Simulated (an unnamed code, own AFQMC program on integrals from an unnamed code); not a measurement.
# BSiH3 (singlet): AFQMC on the coupled-cluster ladder at scale of all distances = 1.735, cc-pVDZ

Aim: compute BSiH3 (singlet) with auxiliary-field quantum Monte Carlo on the same integrals as coupled cluster, and set the energies side by side.

Program: unnamed code, Gaussian basis, and an in-house AFQMC program on its integrals; all values are calculated. Level of theory: cc-pVDZ, frozen cores. These are calculated values, not measurements.

The runs, in order: PBE (unrestricted); r2SCAN (unrestricted); PBE0 (unrestricted); B3LYP (unrestricted); wB97M-V (unrestricted); B2PLYP (unrestricted); CCSD(T) on RHF; CCSDT(Q) on RHF; Phaseless AFQMC, CISD trial on RHF; Phaseless AFQMC, single-determinant trial on RHF; UHF; CCSD(T) on UHF; CCSDT(Q) on UHF; Phaseless AFQMC, CISD trial on UHF; Phaseless AFQMC, single-determinant trial on UHF.

2 further runs of the same task are left out: 2 that didn't finish.

**1. The geometry**

The geometry derives from a PBE0/def2-TZVP stationary point (not a proven minimum). All distances are scaled together.

5 atoms, charge 0, spin multiplicity 1.

Atoms are counted from 1 here; the program's logs count them from 0.

No contacts short enough for the rule that draws bonds.

**2. PBE (unrestricted)**

Contents of in.yaml:

```yaml
crystal:
  periodic: [false, false, false]
  atoms:
    - {symbol: Si, position_ang: [-0.888641, -0.007682, 0.000750]}
    - {symbol: B, position_ang: [2.804289, 0.024242, -0.002366]}
    - {symbol: H, position_ang: [-1.793357, 2.416707, 0.005077]}
    - {symbol: H, position_ang: [-1.760022, -1.234421, 2.105981]}
    - {symbol: H, position_ang: [-1.763630, -1.228249, -2.106572]}
basis:
  gaussian: {orbitals: cc-pVDZ}
magnetization: {spin_polarized: true, initial_magnetization: 0}
hamiltonian: {xc: {name: PBE}}
output: {orbitals: {seedname: orbitals}}
```

Started as:

```sh
dft run in.yaml --threads 1 --pin off --events-out ev --progress --plain --max-ram 1382MiB
```

Output:

```text
Functional definition: PBE
  name "PBE"
  cite "Perdew, Burke & Ernzerhof, Phys. Rev. Lett. 77, 3865 (1996) doi:10.1103/PhysRevLett.77.3865"
  parent pbe
  parameter kappa = 0.804
  parameter beta = 0.06672455060314922
  exchange = pbe_x(kappa = kappa, mu = beta*pi^2/3)
  correlation = pbe_c(beta = beta)
566 factors; their error is unknown
mean field evaluation 1: about -8575.6158 eV, gradient 1.9e1 eV
mean field evaluation 2: about -8388.5121 eV, gradient 9.8e1 eV
mean field evaluation 4: about -8418.0073 eV, gradient 9.5e1 eV
mean field evaluation 8: about -8583.1989 eV, gradient 2.2e-1 eV
mean field evaluation 16: about -8583.2299 eV, gradient 4.3e-1 eV
mean field evaluation 32: about -8583.3515 eV, gradient 2.4e-5 eV
mean field evaluation 64: about -8583.3512 eV, gradient 8.8e-2 eV
mean field evaluation 96: about -8583.2259 eV, gradient 2.1e0 eV
mean field evaluation 128: about -8582.6415 eV, gradient 4.0e0 eV
mean field evaluation 160: about -8583.3131 eV, gradient 9.2e-1 eV
mean field evaluation 192: about -8582.4251 eV, gradient 2.5e0 eV
mean field -8583.35148865 eV, -315.4323492035 hartree, gradient 6.4e-6 eV, S^2 0.879588; 18 other end points of the search recorded, 0 dependent functions left out
reference -8583.35153531 eV, -315.4323509182 hartree; 11, 11 occupied and 36, 36 virtual orbitals, 566 factors
Total energy: -8583.35153531 eV, -315.4323509182 hartree
```

Run time: 6 s. Hardware: 1 thread of Intel Xeon 6975P-C (Granite Rapids), shared host.

From the report: ⟨S²⟩ of the determinant 0.880 (pure singlet: 0.00). The determinant is far from a pure spin state, so its energy mixes those of several spin states (harmless only where they are near-degenerate, as at dissociation).

**3. r2SCAN (unrestricted)**

Edit in.yaml of step 2 so:

```diff
@@ -11,3 +11,2 @@
 magnetization: {spin_polarized: true, initial_magnetization: 0}
-hamiltonian: {xc: {name: PBE}}
-output: {orbitals: {seedname: orbitals}}
+hamiltonian: {xc: {name: r2SCAN}}
```

Same command.

Output, shortened:

```text
Functional definition: r2SCAN
  name "r2SCAN"
  cite "Furness, Kaplan, Ning, Perdew & Sun, J. Phys. Chem. Lett. 11, 8208 (2020) doi:10.1021/acs.jpclett.0c02405"
  cite "Furness, Kaplan, Ning, Perdew & Sun, J. Phys. Chem. Lett. 11, 9248 (2020) doi:10.1021/acs.jpclett.0c03077"
  parent r2scan
[...]
566 factors; their error is unknown
[...]
mean field -8587.17322210 eV, -315.5727953172 hartree, gradient 1.3e-5 eV, S^2 1.484674; 19 other end points of the search recorded, 0 dependent functions left out
reference -8587.17323667 eV, -315.5727958525 hartree; 11, 11 occupied and 36, 36 virtual orbitals, 566 factors
Total energy: -8587.17323667 eV, -315.5727958525 hartree
```

Wall time 18 s (1 thread of Intel Xeon 6975P-C (Granite Rapids), shared host).

From the report: ⟨S²⟩ of the determinant 1.485 (pure singlet: 0.00). The determinant is far from a pure spin state, so its energy mixes those of several spin states (harmless only where they are near-degenerate, as at dissociation).

**4. PBE0 (unrestricted)**

Edit in.yaml of step 3 so:

```diff
@@ -11,2 +11,3 @@
 magnetization: {spin_polarized: true, initial_magnetization: 0}
-hamiltonian: {xc: {name: r2SCAN}}
+hamiltonian: {xc: {name: PBE0}}
+output: {orbitals: {seedname: orbitals}}
```

The command is unchanged.

Output, shortened:

```text
Functional definition: PBE0
  name "PBE0"
  cite "Adamo & Barone, J. Chem. Phys. 110, 6158 (1999) doi:10.1063/1.478522"
  cite "Perdew, Burke & Ernzerhof, Phys. Rev. Lett. 77, 3865 (1996) doi:10.1103/PhysRevLett.77.3865"
  parent pbe
[...]
450 factors; integrals over basis functions are off by at most 9.2e-4 eV
[...]
mean field -8583.80574669 eV, -315.4490428783 hartree, gradient 7.8e-6 eV, S^2 1.481191; 15 other end points of the search recorded, 0 dependent functions left out
reference -8583.80578298 eV, -315.4490442121 hartree; 11, 11 occupied and 36, 36 virtual orbitals, 450 factors
Total energy: -8583.80578298 eV, -315.4490442121 hartree
```

Run time: 8 s. Hardware: 1 thread of Intel Xeon 6975P-C (Granite Rapids), shared host.

From the report: ⟨S²⟩ of the determinant 1.481 (pure singlet: 0.00). The determinant is far from a pure spin state, so its energy mixes those of several spin states (harmless only where they are near-degenerate, as at dissociation).

**5. B3LYP (unrestricted)**

Edit in.yaml of step 4 so:

```diff
@@ -11,3 +11,2 @@
 magnetization: {spin_polarized: true, initial_magnetization: 0}
-hamiltonian: {xc: {name: PBE0}}
-output: {orbitals: {seedname: orbitals}}
+hamiltonian: {xc: {name: B3LYP}}
```

Launched as before.

Output, shortened:

```text
Functional definition: B3LYP
  name "B3LYP"
  cite "Stephens, Devlin, Chabalowski & Frisch, J. Phys. Chem. 98, 11623 (1994) doi:10.1021/j100096a001"
  cite "Becke, Phys. Rev. A 38, 3098 (1988) doi:10.1103/PhysRevA.38.3098"
  cite "Lee, Yang & Parr, Phys. Rev. B 37, 785 (1988) doi:10.1103/PhysRevB.37.785"
  cite "Vosko, Wilk & Nusair, Can. J. Phys. 58, 1200 (1980) doi:10.1139/p80-159"
[...]
450 factors; integrals over basis functions are off by at most 9.2e-4 eV
[...]
mean field -8589.42696423 eV, -315.6556188128 hartree, gradient 7.9e-6 eV, S^2 1.271113; 12 other end points of the search recorded, 0 dependent functions left out
reference -8589.42727924 eV, -315.6556303891 hartree; 11, 11 occupied and 36, 36 virtual orbitals, 450 factors
Total energy: -8589.42727924 eV, -315.6556303891 hartree
```

Run time: 3.6 s. Hardware: 1 thread of Intel Xeon 6975P-C (Granite Rapids), shared host.

From the report: ⟨S²⟩ of the determinant 1.271 (pure singlet: 0.00). The determinant is far from a pure spin state, so its energy mixes those of several spin states (harmless only where they are near-degenerate, as at dissociation).

**6. wB97M-V (unrestricted)**

Edit in.yaml of step 5 so:

```diff
@@ -11,2 +11,3 @@
 magnetization: {spin_polarized: true, initial_magnetization: 0}
-hamiltonian: {xc: {name: B3LYP}}
+hamiltonian: {xc: {name: wB97M-V}}
+output: {orbitals: {seedname: orbitals}}
```

Launched as before.

Output, shortened:

```text
Functional definition: wB97M-V
  name "wB97M-V"
  cite "Mardirossian & Head-Gordon, J. Chem. Phys. 144, 214110 (2016) doi:10.1063/1.4952647"
  cite "Becke, J. Chem. Phys. 107, 8554 (1997) doi:10.1063/1.475007"
  cite "Vydrov & Van Voorhis, J. Chem. Phys. 133, 244103 (2010) doi:10.1063/1.3521275"
  # Of w^i u^j: cxij and so on, Table III.
[...]
  gx(w, u) = 1 - cx + cx01*u + cx10*w
  gss(w, u) = css00 + css04*u^4 + css10*w + css20*w^2 + css43*w^4*u^3
  gos(w, u) = cos00 + cos10*w + (cos20 + cos21*u)*w^2 + (cos60 + cos61*u)*w^6
[...]
      + integral(e_c_pw_mod_opposite_spin*gos(b97_w_opposite, b97_u_opposite)) + vv10(b, c)
450 factors; integrals over basis functions are off by at most 9.2e-4 eV
169 factors; integrals over basis functions are off by at most 2.0e-5 eV
[...]
mean field -8586.78019647 eV, -315.5583518917 hartree, gradient 4.9e-6 eV, S^2 1.449770; 14 other end points of the search recorded, 0 dependent functions left out
reference -8586.78024380 eV, -315.5583536311 hartree; 11, 11 occupied and 36, 36 virtual orbitals, 450 factors
Total energy: -8586.78024380 eV, -315.5583536311 hartree
```

Run time: 18 s. Hardware: 1 thread of Intel Xeon 6975P-C (Granite Rapids), shared host.

From the report: ⟨S²⟩ of the determinant 1.450 (pure singlet: 0.00). The determinant is far from a pure spin state, so its energy mixes those of several spin states (harmless only where they are near-degenerate, as at dissociation).

**7. B2PLYP (unrestricted)**

Edit in.yaml of step 6 so:

```diff
@@ -11,3 +11,3 @@
 magnetization: {spin_polarized: true, initial_magnetization: 0}
-hamiltonian: {xc: {name: wB97M-V}}
-output: {orbitals: {seedname: orbitals}}
+hamiltonian: {xc: {name: B2PLYP}}
+correlation: {electrons: outside_noble_gas}
```

Launched as before.

Output, shortened:

```text
Functional definition: B2PLYP
  name "B2PLYP"
  cite "Grimme, J. Chem. Phys. 124, 034108 (2006) doi:10.1063/1.2148954"
  cite "Becke, Phys. Rev. A 38, 3098 (1988) doi:10.1103/PhysRevA.38.3098"
  cite "Lee, Yang & Parr, Phys. Rev. B 37, 785 (1988) doi:10.1103/PhysRevB.37.785"
[...]
450 factors; integrals over basis functions are off by at most 9.2e-4 eV
[...]
mean field -8582.74166291 eV, -315.4099385209 hartree, gradient 2.6e-6 eV, S^2 1.878838; 14 other end points of the search recorded, 0 dependent functions left out
6 core orbitals not correlated: weight in the atoms' cores, before any rotation towards them, 1.000 or more for the frozen orbitals, at most 0.000 for the correlated occupied ones
reference -8582.74186490 eV, -315.4099459437 hartree; 5, 5 occupied and 36, 36 virtual orbitals, 450 factors
second order -3.99132972 eV of doubles, -0.00000000 eV of singles
Total energy: -8583.81952393 eV, -315.4495491825 hartree
```

Wall time 8 s (1 thread of Intel Xeon 6975P-C (Granite Rapids), shared host).

From the report: ⟨S²⟩ of the determinant 1.879 (pure singlet: 0.00). The determinant is far from a pure spin state, so its energy mixes those of several spin states (harmless only where they are near-degenerate, as at dissociation).

**8. CCSD(T) on RHF**

Edit in.yaml of step 7 so:

```diff
@@ -10,4 +10,3 @@
   gaussian: {orbitals: cc-pVDZ}
-magnetization: {spin_polarized: true, initial_magnetization: 0}
-hamiltonian: {xc: {name: B2PLYP}}
-correlation: {electrons: outside_noble_gas}
+magnetization: {spin_polarized: false}
+correlation: {method: ccsd_t, electrons: outside_noble_gas, hamiltonian_folder: ham}
```

Same command.

Output, shortened:

```text
Functional definition: HF
  name "HF"
  cite "Fock, Z. Phys. 61, 126 (1930) doi:10.1007/BF01340294"
  parent pbe
[...]
450 factors; integrals over basis functions are off by at most 9.2e-4 eV
[...]
mean field -8565.07989794 eV, -314.7608806295 hartree, gradient 2.8e-6 eV, S^2 0.000000; 4 other end points of the search recorded, 0 dependent functions left out; unrestricted orbitals would lower it
[...]
determinant -8565.07989794 eV, -314.7608806295 hartree, with singles and doubles -8572.87797871 eV, -315.0474548121 hartree
determinant -8558.78788023 eV, -314.5296532436 hartree, with singles and doubles -8573.99180530 eV, -315.0883871844 hartree
[...]
unrestricted determinant -8569.00813067 eV, -314.9052405200 hartree, S^2 2.4017
6 core orbitals not correlated: weight in the atoms' cores, before any rotation towards them, 1.000 or more for the frozen orbitals, at most 0.000 for the correlated occupied ones
reference -8565.07989794 eV, -314.7608806295 hartree; 5, 5 occupied and 36, 36 virtual orbitals, 450 factors
second order -5.40129398 eV of doubles, -0.00000000 eV of singles
cycle   1  -6.35527677 eV  change    -1.2e0 eV  update   2.2e-1
[...]
cycle  20  -7.84082910 eV  change    4.6e-6 eV  update   5.3e-6
perturbative correction -0.86896499 eV, -0.0319338745 hartree
WARN: these amplitudes may be one of several solutions (largest doubles amplitude 0.41, level shift 0.65 eV)
Total energy: -8573.78969203 eV, -315.0809596587 hartree
```

It took 2.4 s on 1 thread of Intel Xeon 6975P-C (Granite Rapids), shared host.

From the report: correlation -8.7098 eV; T1 0.078; largest double amplitude 0.41. The report flags that the cluster equations may have other roots.

This run also writes the integrals to the folder ham.

**9. CCSDT(Q) on RHF**

Edit in.yaml of step 8 so:

```diff
@@ -11,2 +11,2 @@
 magnetization: {spin_polarized: false}
-correlation: {method: ccsd_t, electrons: outside_noble_gas, hamiltonian_folder: ham}
+correlation: {method: ccsdt_q, electrons: outside_noble_gas}
```

Same command.

Output, shortened:

```text
Functional definition: HF
  name "HF"
  cite "Fock, Z. Phys. 61, 126 (1930) doi:10.1007/BF01340294"
  parent pbe
[...]
846 factors; integrals over basis functions are off by at most 1.7e-7 eV
[...]
mean field -8565.07989658 eV, -314.7608805796 hartree, gradient 2.9e-6 eV, S^2 0.000000; 4 other end points of the search recorded, 0 dependent functions left out; unrestricted orbitals would lower it
[...]
determinant -8565.07989658 eV, -314.7608805796 hartree, with singles and doubles -8572.87802407 eV, -315.0474564793 hartree
determinant -8558.78790093 eV, -314.5296540044 hartree, with singles and doubles -8573.98715339 eV, -315.0882162297 hartree
[...]
unrestricted determinant -8569.00816642 eV, -314.9052418337 hartree, S^2 2.4017
6 core orbitals not correlated: weight in the atoms' cores, before any rotation towards them, 1.000 or more for the frozen orbitals, at most 0.000 for the correlated occupied ones
reference -8565.07989658 eV, -314.7608805796 hartree; 5, 5 occupied and 36, 36 virtual orbitals, 846 factors
second order -5.40143095 eV of doubles, -0.00000000 eV of singles
cycle   1  -6.35534489 eV  change    -1.2e0 eV  update   2.3e-1
[...]
cycle  38  -8.82614432 eV  change   -3.1e-7 eV  update   8.8e-7
perturbative correction -0.13196720 eV, -0.0048497052 hartree
WARN: these amplitudes may be one of several solutions (largest doubles amplitude 0.59, level shift 0.65 eV)
Total energy: -8574.03800810 eV, -315.0900851059 hartree
```

Run time: 9 s. Hardware: 1 thread of Intel Xeon 6975P-C (Granite Rapids), shared host.

From the report: correlation -8.9581 eV; T1 0.095; largest double amplitude 0.59. The report flags that the cluster equations may have other roots.

**10. Phaseless AFQMC, CISD trial on RHF**

It reads the integrals that the CCSD(T) run on this determinant wrote.

Started as:

```sh
afqmc ham --method phaseless --trial cisd --walkers 60 --populations 1 --least-time 40 --time-step 0.005 --steps-per-block 50 --equilibration-blocks 40 --max-blocks 300 --target-error 0.00076 --factor-cut 1e-05 --seed 8379 --release-times 0.24,0.51,0.99,1.62,2.4 --release-step 0.03 --release-every 4 --taylor-order 6
```

Output:

```text
orbitals 41  electrons 5 5  factors 252 of 450
reference energy -314.76088063 Eh
CCSD correlation -0.28814442 Eh in 21 cycles, weight of the determinant in the CISD state 0.5779
energy of the start -315.049025 Eh
 block  time / (1/Eh)  mean weight  energy / Eh
     1     0.250  1.0003  -315.040686
     2     0.500  0.9993  -315.037964
     3     0.750  1.0010  -315.037233
     4     1.000  1.0007  -315.037928
     5     1.250  0.9998  -315.041685
     6     1.500  1.0004  -315.041944
     7     1.750  0.9994  -315.045484
     8     2.000  0.9994  -315.056126
     9     2.250  1.0012  -315.049081
    10     2.500  0.9998  -315.051210
    17     4.250  0.9989  -315.050415
    25     6.250  1.0020  -315.068299
    33     8.250  1.0007  -315.068060
    41    10.250  0.9991  -315.066292
    49    12.250  0.9998  -315.062778
    57    14.250  0.9987  -315.080163
    65    16.250  0.9975  -315.057485
    73    18.250  0.9984  -315.062668
    81    20.250  0.9999  -315.083662
    89    22.250  1.0004  -315.077231
    97    24.250  0.9992  -315.073185
   105    26.250  1.0013  -315.075562
   113    28.250  0.9983  -315.016110
   121    30.250  1.0011  -315.071840
   129    32.250  1.0026  -315.069164
   137    34.250  0.9994  -315.050906
   145    36.250  0.9969  -315.067786
   153    38.250  1.0017  -315.061580
   161    40.250  1.0006  -315.047351
   169    42.250  1.0022  -315.092790
   177    44.250  0.9995  -315.060740
   185    46.250  0.9982  -315.059180
   193    48.250  1.0006  -315.055768
   201    50.250  1.0009  -315.070729
   209    52.250  0.9988  -315.063384
   217    54.250  0.9984  -315.047449
   225    56.250  1.0001  -315.078514
   233    58.250  1.0013  -315.076239
   241    60.250  1.0019  -315.047730
   249    62.250  0.9973  -315.044009
   257    64.250  0.9988  -315.064238
   265    66.250  1.0003  -315.044753
   273    68.250  1.0001  -315.061747
   281    70.250  1.0006  -315.071298
   289    72.250  0.9998  -315.069541
   297    74.250  1.0012  -315.057199
   305    76.250  0.9947  -315.068660
   313    78.250  0.9991  -315.087586
   321    80.250  0.9992  -315.060575
   329    82.250  1.0015  -315.051641
   337    84.250  1.0021  -315.069879
blocks merged  error / Eh  count
     1  0.000789  300
     2  0.000996  150
     4  0.001222  75
     8  0.001476  37
    16  0.001629  18
    32  0.001836  9
released: time / (1/Eh)  energy / Eh  error  mean overlap
  0.24  -315.064174  0.001945  0.9871
  0.51  -315.066176  0.002078  0.9708
  0.99  -315.069313  0.002806  0.9693
  1.62  -315.074028  0.003336  0.9918
  2.40  -315.080214  0.004370  0.9662
energy -315.063165 +/- 0.001629 Eh
```

Energy -8573.3055 ± 0.0443 eV. Caveats: constraint bias not in the error; error above the target; other roots.

**11. Phaseless AFQMC, single-determinant trial on RHF**

It reads the integrals that the CCSD(T) run on this determinant wrote.

Started as:

```sh
afqmc ham --method phaseless --trial hf --walkers 120 --populations 1 --least-time 40 --time-step 0.005 --steps-per-block 20 --equilibration-blocks 160 --max-blocks 600 --target-error 0.00228 --factor-cut 1e-05 --seed 4843 --taylor-order 6
```

Output:

```text
orbitals 41  electrons 5 5  factors 252 of 450
reference energy -314.76088063 Eh
CCSD correlation -0.28814442 Eh in 21 cycles, weight of the determinant in the CISD state 0.5779
energy of the start -314.760881 Eh
 block  time / (1/Eh)  mean weight  energy / Eh
     1     0.100  1.0009  -314.786431
     2     0.200  1.0004  -314.810496
     3     0.300  1.0009  -314.830003
     4     0.400  1.0003  -314.843378
     5     0.500  1.0006  -314.858558
     6     0.600  1.0009  -314.876995
     7     0.700  1.0017  -314.897908
     8     0.800  1.0014  -314.904546
     9     0.900  1.0016  -314.916403
    10     1.000  1.0004  -314.925691
    20     2.000  0.9982  -314.963792
    39     3.900  1.0026  -315.051894
    58     5.800  1.0000  -315.058706
    77     7.700  1.0001  -315.054902
    96     9.600  0.9993  -315.023252
   115    11.500  0.9981  -315.032138
   134    13.400  0.9994  -315.023742
   153    15.300  1.0011  -315.047656
   172    17.200  1.0013  -315.023360
   191    19.100  0.9997  -315.063825
   210    21.000  0.9992  -314.999206
   229    22.900  0.9990  -314.959588
   248    24.800  0.9995  -315.107499
   267    26.700  1.0014  -315.028257
   286    28.600  0.9997  -314.989449
   305    30.500  0.9989  -315.034389
   324    32.400  0.9998  -315.011064
   343    34.300  0.9994  -315.013718
   362    36.200  1.0013  -315.085068
   381    38.100  1.0002  -315.016840
   400    40.000  0.9968  -315.077139
   419    41.900  1.0007  -315.031411
   438    43.800  1.0019  -315.100504
   457    45.700  1.0000  -315.027747
   476    47.600  0.9989  -315.027503
   495    49.500  1.0003  -315.020559
   514    51.400  1.0014  -315.034098
   533    53.300  0.9995  -315.007287
   552    55.200  0.9992  -315.061686
   571    57.100  1.0014  -315.080114
   590    59.000  1.0016  -315.076129
   609    60.900  0.9999  -315.081985
   628    62.800  0.9984  -315.027770
   647    64.700  1.0014  -315.052276
   666    66.600  1.0002  -315.002946
   685    68.500  0.9986  -315.070619
   704    70.400  1.0010  -315.081661
   723    72.300  1.0005  -315.023378
   742    74.200  1.0005  -315.069657
blocks merged  error / Eh  count
     1  0.001301  600
     2  0.001708  300
     4  0.002211  150
     8  0.002734  75
    16  0.003473  37
    32  0.004168  18
    64  0.004901  9
energy -315.040662 +/- 0.004168 Eh
```

Hardware: 1 thread of Intel Xeon 6975P-C (Granite Rapids), shared host.

Energy -8572.6931 ± 0.1134 eV. The run doesn't count as converged. Caveats: constraint bias not in the error; halves of the run differ; error above the target; other roots.

**12. UHF**

Edit in.yaml of step 9 so:

```diff
@@ -10,3 +10,4 @@
   gaussian: {orbitals: cc-pVDZ}
-magnetization: {spin_polarized: false}
-correlation: {method: ccsdt_q, electrons: outside_noble_gas}
+magnetization: {spin_polarized: true, initial_magnetization: 0}
+hamiltonian: {xc: hf}
+output: {orbitals: {seedname: orbitals}}
```

Started as:

```sh
dft run in.yaml --threads 1 --pin off --events-out ev --progress --plain --max-ram 1382MiB
```

Output, shortened:

```text
Functional definition: HF
  name "HF"
  cite "Fock, Z. Phys. 61, 126 (1930) doi:10.1007/BF01340294"
  parent pbe
[...]
450 factors; integrals over basis functions are off by at most 9.2e-4 eV
[...]
mean field -8569.00813068 eV, -314.9052405202 hartree, gradient 3.9e-6 eV, S^2 2.401659; 10 other end points of the search recorded, 0 dependent functions left out
reference -8569.00813068 eV, -314.9052405202 hartree; 11, 11 occupied and 36, 36 virtual orbitals, 450 factors
Total energy: -8569.00813068 eV, -314.9052405202 hartree
```

It took 1.7 s on 1 thread of Intel Xeon 6975P-C (Granite Rapids), shared host.

From the report: ⟨S²⟩ of the determinant 2.402 (pure singlet: 0.00). The determinant is far from a pure spin state, so its energy mixes those of several spin states (harmless only where they are near-degenerate, as at dissociation).

(Continued in part 2 of 2.)
